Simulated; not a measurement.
# AlHO (singlet): one geometry, many settings at scale of all distances = 2.410, part 2 of 2

Gaussian basis; the settings change from run to run.

## Step 5: NEVPT4(SD)(6,7)/6-31G

Contents of in.yaml:

```yaml
crystal:
  periodic: [false, false, false]
  atoms:
    - {symbol: Al, position_ang: [0.000000, 0.000000, 0.020415]}
    - {symbol: O, position_ang: [0.000000, 0.000000, -3.820518]}
    - {symbol: H, position_ang: [0.000000, 0.000000, 3.800102]}
basis:
  gaussian: {orbitals: 6-31G, fitting: {mean_field: def2-universal-jkfit}}
correlation: {method: fic_nevpt4_sd, electrons: outside_noble_gas, active_space: {window: {electrons: 6, orbitals: 7}, states: [{multiplicity: 1, weights: [1, 0.5, 1]}]}}
```

The run is started by

```console
dft run in.yaml --threads 1 --pin off --events-out ev --progress --plain --max-ram 2393MiB
```

Output:

```text
Functional definition: HF
  name "HF"
  cite "Fock, Z. Phys. 61, 126 (1930) doi:10.1007/BF01340294"
  parent pbe
  exchange = exact_x
  correlation = 0
223 factors; integrals over basis functions are off by at most 1.9e-1 eV
mean field evaluation 1: about -8594.6457 eV, gradient 6.8e1 eV
mean field evaluation 2: about -8435.0358 eV, gradient 1.2e2 eV
mean field evaluation 4: about -8600.6899 eV, gradient 5.3e1 eV
mean field evaluation 8: about -8624.4801 eV, gradient 1.2e0 eV
mean field evaluation 16: about -8614.6609 eV, gradient 1.2e1 eV
mean field evaluation 32: about -8613.9288 eV, gradient 1.4e1 eV
mean field evaluation 64: about -8624.4767 eV, gradient 6.4e-2 eV
mean field evaluation 96: about -8623.3818 eV, gradient 5.8e0 eV
mean field evaluation 128: about -8603.1809 eV, gradient 2.7e-1 eV
mean field evaluation 160: about -8624.4989 eV, gradient 2.9e-3 eV
mean field -8624.49885188 eV, -316.9444869112 hartree, gradient 1.2e-6 eV, S^2 0.000000; 13 other end points of the search recorded, 0 dependent functions left out; unrestricted orbitals would lower it
reference -8624.49885188 eV, -316.9444869112 hartree; 11, 11 occupied and 13, 13 virtual orbitals, 223 factors
state -8630.08123189 eV, -317.1496355928 hartree
state -8630.04888116 eV, -317.1484467255 hartree
state -8630.03613510 eV, -317.1479783163 hartree
state -8630.08123189 eV, -317.1496355928 hartree; corrected -8631.97801968 eV, -317.2193412583 hartree
state -8630.04888116 eV, -317.1484467255 hartree; corrected -8632.00818610 eV, -317.2204498541 hartree
state -8630.03613510 eV, -317.1479783163 hartree; corrected -8631.95155830 eV, -317.2183688208 hartree
an earlier search ended where averaged states of different weights were degenerate, so these states were given the mean of their weights and the orbitals were optimised with it; in the result, neighbours among these states lie up to 1.3e-2 eV apart
Total energy: -8631.97913119 eV, -317.2193821058 hartree
```

Wall time 8 s (1 thread of Arm Neoverse N1, shared host).

From the report: 321 determinants; active occupations (of the averaged states) 1.92, 1.02, 1.00, 1.00, 0.42, 0.33, 0.31.

## Step 6: CISD/def2-SVP

Contents of in.yaml:

```yaml
crystal:
  periodic: [false, false, false]
  atoms:
    - {symbol: Al, position_ang: [0.000000, 0.000000, 0.020415]}
    - {symbol: O, position_ang: [0.000000, 0.000000, -3.820518]}
    - {symbol: H, position_ang: [0.000000, 0.000000, 3.800102]}
basis:
  gaussian: {orbitals: def2-SVP}
correlation: {active_space: {ras: {orbitals: [5, 0, 26], electrons: 10, max_holes: 2, max_particles: 2}, fixed_orbitals: true}}
accuracy: high
output: {forces: true}
```

The command is unchanged.

Output:

```text
Functional definition: HF
  name "HF"
  cite "Fock, Z. Phys. 61, 126 (1930) doi:10.1007/BF01340294"
  parent pbe
  exchange = exact_x
  correlation = 0
553 factors; integrals over basis functions are off by at most 3.9e-9 eV
mean field evaluation 1: about -8590.9788 eV, gradient 6.8e1 eV
mean field evaluation 2: about -8590.9792 eV, gradient 6.8e1 eV
mean field evaluation 4: about -8594.0785 eV, gradient 5.9e1 eV
mean field evaluation 8: about -8621.0278 eV, gradient 4.2e0 eV
mean field evaluation 16: about -8621.1143 eV, gradient 9.5e-9 eV
mean field evaluation 32: about -8621.1336 eV, gradient 9.8e-3 eV
mean field evaluation 64: about -8613.7785 eV, gradient 1.9e-8 eV
mean field evaluation 96: about -8621.1250 eV, gradient 3.4e-2 eV
mean field evaluation 128: about -8612.4621 eV, gradient 1.2e0 eV
mean field evaluation 160: about -8613.7735 eV, gradient 1.5e0 eV
mean field evaluation 192: about -8621.1170 eV, gradient 2.2e-1 eV
mean field evaluation 224: about -8613.2458 eV, gradient 7.7e0 eV
mean field evaluation 256: about -8425.4076 eV, gradient 1.3e2 eV
mean field -8621.13357518 eV, -316.8208152735 hartree, gradient 1.8e-8 eV, S^2 0.000000; 15 other end points of the search recorded, 0 dependent functions left out
reference -8621.13357518 eV, -316.8208152735 hartree; 11, 11 occupied and 26, 26 virtual orbitals, 553 factors
state -8627.00062782 eV, -317.0364254812 hartree
the calculation of the forces begins
Total energy: -8627.00062782 eV, -317.0364254812 hartree
Atom 0 at     0.000000     0.000000     0.020415 Å, force    -0.000000    -0.000000     0.765744 eV/Å
Atom 1 at     0.000000     0.000000    -3.820518 Å, force     0.000000    -0.000000     0.266678 eV/Å
Atom 2 at     0.000000     0.000000     3.800102 Å, force     0.000000     0.000000    -1.032421 eV/Å
Dipole moment:    -0.000000     0.000000    -0.560893 e Å
```

It took 3.2 s on 1 thread of Arm Neoverse N1, shared host.

From the report: 6,483 determinants.

## Step 7: CASSCF(6,5)/6-31G

Contents of in.yaml:

```yaml
crystal:
  periodic: [false, false, false]
  atoms:
    - {symbol: Al, position_ang: [0.000000, 0.000000, 0.020415]}
    - {symbol: O, position_ang: [0.000000, 0.000000, -3.820518]}
    - {symbol: H, position_ang: [0.000000, 0.000000, 3.800102]}
basis:
  gaussian: {orbitals: 6-31G}
correlation: {active_space: {window: {electrons: 6, orbitals: 5}}}
output: {forces: true}
```

The command is unchanged.

Output:

```text
Functional definition: HF
  name "HF"
  cite "Fock, Z. Phys. 61, 126 (1930) doi:10.1007/BF01340294"
  parent pbe
  exchange = exact_x
  correlation = 0
246 factors; integrals over basis functions are off by at most 3.1e-4 eV
mean field evaluation 1: about -8594.6456 eV, gradient 6.8e1 eV
mean field evaluation 2: about -8594.6458 eV, gradient 6.8e1 eV
mean field evaluation 4: about -8595.8681 eV, gradient 6.5e1 eV
mean field evaluation 8: about -8624.2226 eV, gradient 7.6e0 eV
mean field evaluation 16: about -8624.4974 eV, gradient 5.7e-6 eV
mean field evaluation 32: about -8621.0181 eV, gradient 8.9e0 eV
mean field evaluation 64: about -8617.1721 eV, gradient 2.9e-4 eV
mean field evaluation 96: about -8624.4711 eV, gradient 7.4e-1 eV
mean field evaluation 128: about -8624.4947 eV, gradient 3.9e-1 eV
mean field evaluation 160: about -8613.5829 eV, gradient 1.7e1 eV
mean field evaluation 192: about -8624.4495 eV, gradient 1.7e-2 eV
mean field evaluation 224: about -8624.4974 eV, gradient 8.6e-3 eV
mean field -8624.49736248 eV, -316.9444321768 hartree, gradient 5.7e-6 eV, S^2 0.000000; 13 other end points of the search recorded, 0 dependent functions left out
reference -8624.49736248 eV, -316.9444321768 hartree; 11, 11 occupied and 13, 13 virtual orbitals, 246 factors
state -8629.60394387 eV, -317.1320955817 hartree
1 active orbitals were swapped for others, from the solution at -8627.08267160 eV, -317.0394405345 hartree to that at -8629.56584592 eV, -317.1306955077 hartree; typed "places" are swapped only where nearly empty or full, and so, without "given_window_search", are "orbital_numbers", "shells" and a window whose orbitals a file names under [Active]
the orbitals are reached from a further start. From the first start the search ends at -8629.56584592 eV, -317.1306955077 hartree
the calculation of the forces begins
Total energy: -8629.60394387 eV, -317.1320955817 hartree
Atom 0 at     0.000000     0.000000     0.020415 Å, force    -0.000000    -0.000000    -0.027443 eV/Å
Atom 1 at     0.000000     0.000000    -3.820518 Å, force     0.000000     0.000000     0.024792 eV/Å
Atom 2 at     0.000000     0.000000     3.800102 Å, force    -0.000000     0.000000     0.002651 eV/Å
Dipole moment:     0.000000    -0.000000    -0.024486 e Å
```

Run time: 2.3 s. Hardware: 1 thread of Arm Neoverse N1, shared host.

From the report: 100 determinants; active occupations 2.00, 1.06, 1.00, 1.00, 0.94.

## Step 8: CISD/6-31G

in.yaml, as its differences from that of step 7:

```diff
@@ -8,3 +8,3 @@
   gaussian: {orbitals: 6-31G}
-correlation: {active_space: {window: {electrons: 6, orbitals: 5}}}
-output: {forces: true}
+correlation: {active_space: {ras: {orbitals: [5, 0, 13], electrons: 10, max_holes: 2, max_particles: 2}, fixed_orbitals: true}}
+scf: {lower_state_search: off}
```

Launched as before.

Output:

```text
Functional definition: HF
  name "HF"
  cite "Fock, Z. Phys. 61, 126 (1930) doi:10.1007/BF01340294"
  parent pbe
  exchange = exact_x
  correlation = 0
these checks for a lower state are left out or cut short: stability, starts, cluster_reference, orbital_swaps, neighbouring_geometries, increment
246 factors; integrals over basis functions are off by at most 3.1e-4 eV
mean field evaluation 1: about -8594.6456 eV, gradient 6.8e1 eV
mean field evaluation 2: about -8594.6458 eV, gradient 6.8e1 eV
mean field evaluation 4: about -8595.8681 eV, gradient 6.5e1 eV
mean field evaluation 8: about -8624.2226 eV, gradient 7.6e0 eV
mean field evaluation 16: about -8624.4974 eV, gradient 5.7e-6 eV
mean field -8624.49736248 eV, -316.9444321768 hartree, gradient 5.7e-6 eV, S^2 0.000000; 0 other end points of the search recorded, 0 dependent functions left out
reference -8624.49736248 eV, -316.9444321768 hartree; 11, 11 occupied and 13, 13 virtual orbitals, 246 factors
state -8629.15630176 eV, -317.1156450376 hartree
Total energy: -8629.15630176 eV, -317.1156450376 hartree
Checks for a lower state left out: stability, starts, cluster_reference, orbital_swaps, neighbouring_geometries, increment
```

Run time: 0.81 s. Hardware: 1 thread of Arm Neoverse N1, shared host.

From the report: 1,472 determinants.

## Step 9: CASSCF(6,7)/def2-SVP

Contents of in.yaml:

```yaml
crystal:
  periodic: [false, false, false]
  atoms:
    - {symbol: Al, position_ang: [0.000000, 0.000000, 0.020415]}
    - {symbol: O, position_ang: [0.000000, 0.000000, -3.820518]}
    - {symbol: H, position_ang: [0.000000, 0.000000, 3.800102]}
basis:
  gaussian: {orbitals: def2-SVP}
correlation: {active_space: {window: {electrons: 6, orbitals: 7}}}
scf: {lower_state_search: off}
```

Same command.

Output:

```text
Functional definition: HF
  name "HF"
  cite "Fock, Z. Phys. 61, 126 (1930) doi:10.1007/BF01340294"
  parent pbe
  exchange = exact_x
  correlation = 0
these checks for a lower state are left out or cut short: stability, starts, cluster_reference, orbital_swaps, neighbouring_geometries, increment
341 factors; integrals over basis functions are off by at most 1.2e-4 eV
mean field evaluation 1: about -8590.9789 eV, gradient 6.8e1 eV
mean field evaluation 2: about -8590.9791 eV, gradient 6.8e1 eV
mean field evaluation 4: about -8594.0790 eV, gradient 5.9e1 eV
mean field evaluation 8: about -8621.0280 eV, gradient 4.2e0 eV
mean field -8621.11430364 eV, -316.8201070576 hartree, gradient 7.8e-6 eV, S^2 0.000000; 0 other end points of the search recorded, 0 dependent functions left out
reference -8621.11430364 eV, -316.8201070576 hartree; 11, 11 occupied and 26, 26 virtual orbitals, 341 factors
state -8626.71891559 eV, -317.0260727480 hartree
Total energy: -8626.71891559 eV, -317.0260727480 hartree
Checks for a lower state left out: stability, starts, cluster_reference, orbital_swaps, neighbouring_geometries, increment
```

It took 0.54 s on 1 thread of Arm Neoverse N1, shared host.

From the report: 1,225 determinants; active occupations 1.91, 1.06, 1.00, 1.00, 0.94, 0.04, 0.04.

## Step 10: All runs side by side

Where basis and cores are those of an earlier FCI/6-31G run (-8632.1954 eV), and the state is the same kind, the miss against it is given. † marks a result that the program doubts.

```csv
level,correlated,functions,energy (eV),from FCI (meV),time
"NEVPT4(SD)(8,5)/6-31G †",valence,24,-8629.5988,,2.5 s
CCSD(T) on UHF/6-31G †,all,24,-8632.2019,,31 s
CCSD/6-31G* (on r2SCAN orbitals) †,outside noble gas,36,-8633.9864,,2.1 min
"NEVPT4(SD)(6,7)/6-31G (mean of several states)",outside noble gas,24,-8631.9791,,8 s
CISD/def2-SVP,outside noble gas,37,-8627.0006,,3.2 s
"CASSCF(6,5)/6-31G",,24,-8629.6039,2591.5,2.3 s
CISD/6-31G,outside noble gas,24,-8629.1563,3039.1,0.81 s
"CASSCF(6,7)/def2-SVP",,37,-8626.7189,,0.54 s
```

## Step 11: Results

The summary covers parts 1 to 2.

| quantity | value |
| --- | --- |
| runs | 8 |
| quickest | CASSCF(6,7)/def2-SVP, 0.54 s |
| slowest | CCSD/6-31G* (on r2SCAN orbitals) †, 2.1 min |

What this shows: Total energies in different bases, with other cores or another treatment of relativity can't be set against each other. CCSD/6-31G* (on r2SCAN orbitals) † took 230 times as long as CASSCF(6,7)/def2-SVP; the jobs differ in more than the method. Hartree-Fock, CASSCF and CASCI lack dynamic correlation by design.
